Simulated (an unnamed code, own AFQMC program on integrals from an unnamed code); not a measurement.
**Al2H (quartet): quantum Monte Carlo beside coupled cluster, 6-31G**

How near does AFQMC come to the top of the ladder for Al2H (quartet)?

Method: 6-31G, frozen cores; program: unnamed code, Gaussian basis, and an in-house AFQMC program on its integrals; all values are calculated.

To be run: Full CI; PBE (unrestricted); r2SCAN (unrestricted); PBE0 (unrestricted); B3LYP (unrestricted); wB97M-V (unrestricted); B2PLYP (unrestricted); CCSD(T) on ROHF; CCSDT(Q) on ROHF; CCSDTQ on ROHF; Phaseless AFQMC, CISD trial on ROHF; Phaseless AFQMC, single-determinant trial on ROHF; Free-projection AFQMC, CISD trial on ROHF; Free-projection AFQMC, CISD trial on ROHF; Phaseless AFQMC, CISD trial on ROHF; Free-projection AFQMC, first-order trial on ROHF; CCSD(T) on UHF; CCSDT(Q) on UHF; CCSDTQ on UHF; Phaseless AFQMC, CISD trial on UHF; Phaseless AFQMC, single-determinant trial on UHF; Free-projection AFQMC, CISD trial on UHF; Free-projection AFQMC, CISD trial on UHF; Phaseless AFQMC, CISD trial on UHF; Free-projection AFQMC, first-order trial on UHF.

4 further runs of the same task are left out: 4 that didn't finish.

### 1 The geometry

The geometry is a PBE0/def2-TZVP stationary point (not a proven minimum) of the parent state, kept for this charge and spin.

3 atoms, charge 0, spin multiplicity 4.

Atoms are counted from 1 here; the program's logs count them from 0.

Bond lengths: Al1–Al2 2.677 Å, Al1–H3 1.619 Å. Angles: Al2–Al1–H3 180.0°.

### 2 Full CI

in.yaml reads:

```yaml
crystal:
  periodic: [false, false, false]
  atoms:
    - {symbol: Al, position_ang: [0.000000, 0.000000, 0.352569]}
    - {symbol: Al, position_ang: [0.000000, 0.000000, -2.324369]}
    - {symbol: H, position_ang: [0.000000, 0.000000, 1.971799]}
basis:
  gaussian: {orbitals: 6-31G}
magnetization: {spin_polarized: false, initial_magnetization: 3}
correlation: {method: fci, electrons: outside_noble_gas}
```

Run with:

```
dft run in.yaml --threads 1 --pin off --events-out ev --progress --plain --max-ram 1382MiB
```

The program printed, shortened:

```text
Functional definition: HF
  name "HF"
  cite "Fock, Z. Phys. 61, 126 (1930) doi:10.1007/BF01340294"
  parent pbe
[...]
539 factors; integrals over basis functions are off by at most 1.4e-7 eV
[...]
mean field -13177.71920882 eV, -484.2722487454 hartree, gradient 5.2e-6 eV, S^2 3.750000; 4 other end points of the search recorded, 0 dependent functions left out
[...]
10 core orbitals not correlated: weight in the atoms' cores, before any rotation towards them, 1.000 or more for the frozen orbitals, at most 0.000 for the correlated occupied ones
reference -13177.71920882 eV, -484.2722487454 hartree; 5, 2 occupied and 13, 16 virtual orbitals, 539 factors
state -13179.98040857 eV, -484.3553463033 hartree
Total energy: -13179.98040857 eV, -484.3553463033 hartree
```

Wall time 6.5 s (1 thread of Arm Neoverse V1, shared host).

From the report: 331,072 determinants, symmetry A2.

### 3 PBE (unrestricted)

in.yaml: that of step 2 with these lines changed.

```diff
@@ -8,3 +8,4 @@
   gaussian: {orbitals: 6-31G}
-magnetization: {spin_polarized: false, initial_magnetization: 3}
-correlation: {method: fci, electrons: outside_noble_gas}
+magnetization: {spin_polarized: true, initial_magnetization: 3}
+hamiltonian: {xc: {name: PBE}}
+output: {orbitals: {seedname: orbitals}}
```

The command is unchanged.

The program printed, shortened:

```text
Functional definition: PBE
  name "PBE"
  cite "Perdew, Burke & Ernzerhof, Phys. Rev. Lett. 77, 3865 (1996) doi:10.1103/PhysRevLett.77.3865"
  parent pbe
[...]
308 factors; integrals over basis functions are off by at most 1.4e-4 eV
[...]
mean field -13198.34484029 eV, -485.0302267213 hartree, gradient 7.1e-6 eV, S^2 3.753231; 0 other end points of the search recorded, 0 dependent functions left out
reference -13198.34488043 eV, -485.0302281963 hartree; 15, 12 occupied and 13, 16 virtual orbitals, 308 factors
Total energy: -13198.34488043 eV, -485.0302281963 hartree
```

Run time: 0.81 s. Hardware: 1 thread of Arm Neoverse V1, shared host.

From the report: ⟨S²⟩ of the determinant 3.753 (pure quartet: 3.75).

### 4 r2SCAN (unrestricted)

in.yaml: that of step 3 with these lines changed.

```diff
@@ -9,3 +9,2 @@
 magnetization: {spin_polarized: true, initial_magnetization: 3}
-hamiltonian: {xc: {name: PBE}}
-output: {orbitals: {seedname: orbitals}}
+hamiltonian: {xc: {name: r2SCAN}}
```

Launched as before.

The program printed, shortened:

```text
Functional definition: r2SCAN
  name "r2SCAN"
  cite "Furness, Kaplan, Ning, Perdew & Sun, J. Phys. Chem. Lett. 11, 8208 (2020) doi:10.1021/acs.jpclett.0c02405"
  cite "Furness, Kaplan, Ning, Perdew & Sun, J. Phys. Chem. Lett. 11, 9248 (2020) doi:10.1021/acs.jpclett.0c03077"
  parent r2scan
[...]
308 factors; integrals over basis functions are off by at most 1.4e-4 eV
[...]
mean field -13204.27210005 eV, -485.2480494997 hartree, gradient 8.6e-5 eV, S^2 3.760680; 0 other end points of the search recorded, 0 dependent functions left out
reference -13204.27211679 eV, -485.2480501150 hartree; 15, 12 occupied and 13, 16 virtual orbitals, 308 factors
Total energy: -13204.27211679 eV, -485.2480501150 hartree
```

It took 1.9 s on 1 thread of Arm Neoverse V1, shared host.

From the report: ⟨S²⟩ of the determinant 3.761 (pure quartet: 3.75).

### 5 PBE0 (unrestricted)

in.yaml: that of step 4 with these lines changed.

```diff
@@ -9,2 +9,3 @@
 magnetization: {spin_polarized: true, initial_magnetization: 3}
-hamiltonian: {xc: {name: r2SCAN}}
+hamiltonian: {xc: {name: PBE0}}
+output: {orbitals: {seedname: orbitals}}
```

Same command.

The program printed, shortened:

```text
Functional definition: PBE0
  name "PBE0"
  cite "Adamo & Barone, J. Chem. Phys. 110, 6158 (1999) doi:10.1063/1.478522"
  cite "Perdew, Burke & Ernzerhof, Phys. Rev. Lett. 77, 3865 (1996) doi:10.1103/PhysRevLett.77.3865"
  parent pbe
[...]
308 factors; integrals over basis functions are off by at most 1.4e-4 eV
[...]
mean field -13199.47059762 eV, -485.0715975399 hartree, gradient 4.1e-5 eV, S^2 3.757560; 1 other end points of the search recorded, 0 dependent functions left out
reference -13199.47062769 eV, -485.0715986451 hartree; 15, 12 occupied and 13, 16 virtual orbitals, 308 factors
Total energy: -13199.47062769 eV, -485.0715986451 hartree
```

Run time: 1.2 s. Hardware: 1 thread of Arm Neoverse V1, shared host.

From the report: ⟨S²⟩ of the determinant 3.758 (pure quartet: 3.75).

### 6 B3LYP (unrestricted)

in.yaml: that of step 5 with these lines changed.

```diff
@@ -9,3 +9,2 @@
 magnetization: {spin_polarized: true, initial_magnetization: 3}
-hamiltonian: {xc: {name: PBE0}}
-output: {orbitals: {seedname: orbitals}}
+hamiltonian: {xc: {name: B3LYP}}
```

The command is unchanged.

The program printed, shortened:

```text
Functional definition: B3LYP
  name "B3LYP"
  cite "Stephens, Devlin, Chabalowski & Frisch, J. Phys. Chem. 98, 11623 (1994) doi:10.1021/j100096a001"
  cite "Becke, Phys. Rev. A 38, 3098 (1988) doi:10.1103/PhysRevA.38.3098"
  cite "Lee, Yang & Parr, Phys. Rev. B 37, 785 (1988) doi:10.1103/PhysRevB.37.785"
  cite "Vosko, Wilk & Nusair, Can. J. Phys. 58, 1200 (1980) doi:10.1139/p80-159"
[...]
308 factors; integrals over basis functions are off by at most 1.4e-4 eV
[...]
mean field -13206.64675548 eV, -485.3353164773 hartree, gradient 2.3e-5 eV, S^2 3.755184; 1 other end points of the search recorded, 0 dependent functions left out
reference -13206.64696273 eV, -485.3353240935 hartree; 15, 12 occupied and 13, 16 virtual orbitals, 308 factors
Total energy: -13206.64696273 eV, -485.3353240935 hartree
```

Run time: 1.1 s. Hardware: 1 thread of Arm Neoverse V1, shared host.

From the report: ⟨S²⟩ of the determinant 3.755 (pure quartet: 3.75).

### 7 wB97M-V (unrestricted)

in.yaml: that of step 6 with these lines changed.

```diff
@@ -9,2 +9,3 @@
 magnetization: {spin_polarized: true, initial_magnetization: 3}
-hamiltonian: {xc: {name: B3LYP}}
+hamiltonian: {xc: {name: wB97M-V}}
+output: {orbitals: {seedname: orbitals}}
```

The command is unchanged.

The program printed, shortened:

```text
Functional definition: wB97M-V
  name "wB97M-V"
  cite "Mardirossian & Head-Gordon, J. Chem. Phys. 144, 214110 (2016) doi:10.1063/1.4952647"
  cite "Becke, J. Chem. Phys. 107, 8554 (1997) doi:10.1063/1.475007"
  cite "Vydrov & Van Voorhis, J. Chem. Phys. 133, 244103 (2010) doi:10.1063/1.3521275"
  # Of w^i u^j: cxij and so on, Table III.
[...]
  gx(w, u) = 1 - cx + cx01*u + cx10*w
[...]
308 factors; integrals over basis functions are off by at most 1.4e-4 eV
151 factors; integrals over basis functions are off by at most 6.3e-6 eV
[...]
mean field -13204.29836514 eV, -485.2490147240 hartree, gradient 5.0e-5 eV, S^2 3.757470; 1 other end points of the search recorded, 0 dependent functions left out
reference -13204.29840190 eV, -485.2490160749 hartree; 15, 12 occupied and 13, 16 virtual orbitals, 308 factors
Total energy: -13204.29840190 eV, -485.2490160749 hartree
```

Run time: 6 s. Hardware: 1 thread of Arm Neoverse V1, shared host.

From the report: ⟨S²⟩ of the determinant 3.757 (pure quartet: 3.75).

### 8 B2PLYP (unrestricted)

in.yaml: that of step 7 with these lines changed.

```diff
@@ -9,3 +9,3 @@
 magnetization: {spin_polarized: true, initial_magnetization: 3}
-hamiltonian: {xc: {name: wB97M-V}}
-output: {orbitals: {seedname: orbitals}}
+hamiltonian: {xc: {name: B2PLYP}}
+correlation: {electrons: outside_noble_gas}
```

Same command.

The program printed, shortened:

```text
Functional definition: B2PLYP
  name "B2PLYP"
  cite "Grimme, J. Chem. Phys. 124, 034108 (2006) doi:10.1063/1.2148954"
  cite "Becke, Phys. Rev. A 38, 3098 (1988) doi:10.1103/PhysRevA.38.3098"
  cite "Lee, Yang & Parr, Phys. Rev. B 37, 785 (1988) doi:10.1103/PhysRevB.37.785"
[...]
308 factors; integrals over basis functions are off by at most 1.4e-4 eV
[...]
mean field -13197.95136956 eV, -485.0157669387 hartree, gradient 7.3e-6 eV, S^2 3.764240; 2 other end points of the search recorded, 0 dependent functions left out
10 core orbitals not correlated: weight in the atoms' cores, before any rotation towards them, 1.000 or more for the frozen orbitals, at most 0.000 for the correlated occupied ones
reference -13197.95149958 eV, -485.0157717166 hartree; 5, 2 occupied and 13, 16 virtual orbitals, 308 factors
second order -2.10444533 eV of doubles, -0.00000000 eV of singles
Total energy: -13198.51969982 eV, -485.0366526902 hartree
```

Wall time 1.2 s (1 thread of Arm Neoverse V1, shared host).

From the report: ⟨S²⟩ of the determinant 3.764 (pure quartet: 3.75).

### 9 CCSD(T) on ROHF

in.yaml: that of step 8 with these lines changed.

```diff
@@ -8,4 +8,3 @@
   gaussian: {orbitals: 6-31G}
-magnetization: {spin_polarized: true, initial_magnetization: 3}
-hamiltonian: {xc: {name: B2PLYP}}
-correlation: {electrons: outside_noble_gas}
+magnetization: {spin_polarized: false, initial_magnetization: 3}
+correlation: {method: ccsd_t, electrons: outside_noble_gas, hamiltonian_folder: ham}
```

Same command.

The program printed, shortened:

```text
Functional definition: HF
  name "HF"
  cite "Fock, Z. Phys. 61, 126 (1930) doi:10.1007/BF01340294"
  parent pbe
[...]
308 factors; integrals over basis functions are off by at most 1.4e-4 eV
[...]
mean field -13177.71909989 eV, -484.2722447422 hartree, gradient 4.9e-6 eV, S^2 3.750000; 7 other end points of the search recorded, 0 dependent functions left out
[...]
reference -13177.71909989 eV, -484.2722447422 hartree; 5, 2 occupied and 13, 16 virtual orbitals, 308 factors
second order -1.42691464 eV of doubles, -0.02546167 eV of singles
cycle   1  -2.14221677 eV  change   -4.4e-4 eV  update   1.6e-3
[...]
cycle   8  -2.14263880 eV  change   -9.8e-7 eV  update   6.1e-6
perturbative correction -0.07274516 eV, -0.0026733353 hartree
Total energy: -13179.93448385 eV, -484.3536586009 hartree
```

Run time: 0.87 s. Hardware: 1 thread of Arm Neoverse V1, shared host.

From the report: correlation -2.2154 eV; T1 0.071; largest double amplitude 0.12.

This run also writes the integrals to the folder ham.

### 10 CCSDT(Q) on ROHF

in.yaml: that of step 9 with these lines changed.

```diff
@@ -9,2 +9,2 @@
 magnetization: {spin_polarized: false, initial_magnetization: 3}
-correlation: {method: ccsd_t, electrons: outside_noble_gas, hamiltonian_folder: ham}
+correlation: {method: ccsdt_q, electrons: outside_noble_gas}
```

Launched as before.

The program printed, shortened:

```text
Functional definition: HF
  name "HF"
  cite "Fock, Z. Phys. 61, 126 (1930) doi:10.1007/BF01340294"
  parent pbe
[...]
539 factors; integrals over basis functions are off by at most 1.4e-7 eV
[...]
mean field -13177.71920882 eV, -484.2722487454 hartree, gradient 5.2e-6 eV, S^2 3.750000; 7 other end points of the search recorded, 0 dependent functions left out
[...]
reference -13177.71920882 eV, -484.2722487454 hartree; 5, 2 occupied and 13, 16 virtual orbitals, 539 factors
second order -1.42691110 eV of doubles, -0.02545890 eV of singles
cycle   1  -1.81461836 eV  change   -3.6e-1 eV  update   9.0e-2
[...]
cycle  17  -2.24555025 eV  change    4.4e-7 eV  update   6.7e-7
perturbative correction -0.01018626 eV, -0.0003743380 hartree
Total energy: -13179.97494533 eV, -484.3551455329 hartree
```

It took 2.7 s on 1 thread of Arm Neoverse V1, shared host.

From the report: correlation -2.2557 eV; T1 0.072; largest double amplitude 0.13.

### 11 CCSDTQ on ROHF

in.yaml: that of step 10 with these lines changed.

```diff
@@ -9,2 +9,2 @@
 magnetization: {spin_polarized: false, initial_magnetization: 3}
-correlation: {method: ccsdt_q, electrons: outside_noble_gas}
+correlation: {method: ccsdtq, electrons: outside_noble_gas}
```

The command is unchanged.

The program printed, shortened:

```text
Functional definition: HF
  name "HF"
  cite "Fock, Z. Phys. 61, 126 (1930) doi:10.1007/BF01340294"
  parent pbe
[...]
539 factors; integrals over basis functions are off by at most 1.4e-7 eV
[...]
mean field -13177.71920882 eV, -484.2722487454 hartree, gradient 5.2e-6 eV, S^2 3.750000; 7 other end points of the search recorded, 0 dependent functions left out
[...]
10 core orbitals not correlated: weight in the atoms' cores, before any rotation towards them, 1.000 or more for the frozen orbitals, at most 0.000 for the correlated occupied ones
reference -13177.71920882 eV, -484.2722487454 hartree; 5, 2 occupied and 13, 16 virtual orbitals, 539 factors
second order -1.42691110 eV of doubles, -0.02545890 eV of singles
cycle   1  -1.81461836 eV  change   -3.6e-1 eV  update   9.0e-2
[...]
cycle  18  -2.26033972 eV  change    5.1e-8 eV  update   8.5e-7
Total energy: -13179.97954855 eV, -484.3553146982 hartree
```

It took 13 s on 1 thread of Arm Neoverse V1, shared host.

From the report: correlation -2.2603 eV; T1 0.073; largest double amplitude 0.13.

### 12 Phaseless AFQMC, CISD trial on ROHF

It reads the integrals that the CCSD(T) run on this determinant wrote.

Run with:

```
afqmc ham --method phaseless --trial cisd --walkers 170 --populations 1 --least-time 40 --time-step 0.005 --steps-per-block 50 --equilibration-blocks 28 --max-blocks 300 --target-error 0.00032 --factor-cut 1e-05 --start spin_pure --seed 3619 --release-times 0.24,0.5,1,1.5 --release-step 0.02 --release-every 4 --taylor-order 6
```

The program printed:

```text
orbitals 18  electrons 5 2  factors 102 of 308
reference energy -484.27224474 Eh
CCSD correlation -0.07874051 Eh in 13 cycles, weight of the determinant in the CISD state 0.8313
energy of the start -484.350985 Eh
 block  time / (1/Eh)  mean weight  energy / Eh
     1     0.250  1.0005  -484.350539
     2     0.500  1.0001  -484.350431
     3     0.750  0.9997  -484.350486
     4     1.000  1.0002  -484.350794
     5     1.250  0.9998  -484.351122
     6     1.500  0.9997  -484.351424
     7     1.750  1.0003  -484.351461
     8     2.000  1.0001  -484.351602
     9     2.250  0.9998  -484.351833
    10     2.500  1.0004  -484.352493
    13     3.250  0.9995  -484.352237
    17     4.250  0.9995  -484.355379
    21     5.250  1.0000  -484.354599
    25     6.250  0.9998  -484.355178
    29     7.250  1.0001  -484.353171
    33     8.250  0.9998  -484.353666
    37     9.250  1.0002  -484.353960
    41    10.250  1.0004  -484.354058
    45    11.250  0.9996  -484.353620
    49    12.250  1.0001  -484.354004
    53    13.250  1.0010  -484.352664
    57    14.250  0.9998  -484.351953
    61    15.250  0.9994  -484.354306
    65    16.250  1.0006  -484.354067
    69    17.250  1.0001  -484.356508
    73    18.250  1.0001  -484.354081
    77    19.250  0.9996  -484.353560
    81    20.250  1.0003  -484.353401
    85    21.250  1.0000  -484.353411
    89    22.250  1.0002  -484.355073
    93    23.250  1.0004  -484.355426
    97    24.250  1.0002  -484.354116
   101    25.250  0.9999  -484.353662
   105    26.250  1.0000  -484.354672
   109    27.250  1.0005  -484.356056
   113    28.250  0.9998  -484.354507
   117    29.250  0.9999  -484.353706
   121    30.250  0.9998  -484.352933
   125    31.250  0.9991  -484.353429
   129    32.250  0.9998  -484.354080
   133    33.250  1.0009  -484.353402
   137    34.250  1.0000  -484.356398
   141    35.250  0.9999  -484.353844
   145    36.250  0.9999  -484.355546
   149    37.250  1.0004  -484.354542
   153    38.250  1.0002  -484.352762
   157    39.250  0.9987  -484.353633
   161    40.250  1.0002  -484.354846
   165    41.250  1.0000  -484.354486
   169    42.250  1.0003  -484.352964
   173    43.250  0.9998  -484.351835
   177    44.250  0.9997  -484.353767
   181    45.250  1.0000  -484.353990
   185    46.250  0.9999  -484.354202
blocks merged  error / Eh  count
     1  0.000110  160
     2  0.000133  80
     4  0.000155  40
     8  0.000179  20
    16  0.000173  10
released: time / (1/Eh)  energy / Eh  error  mean overlap
  0.24  -484.353810  0.000353  1.0011
  0.50  -484.354109  0.000296  0.9958
  1.00  -484.354483  0.000239  0.9897
  1.50  -484.354772  0.000218  0.9904
energy -484.353874 +/- 0.000179 Eh
```

Energy -13179.9404 ± 0.0049 eV. Caveats: constraint bias not in the error.

(Continued in part 2 of 3.)
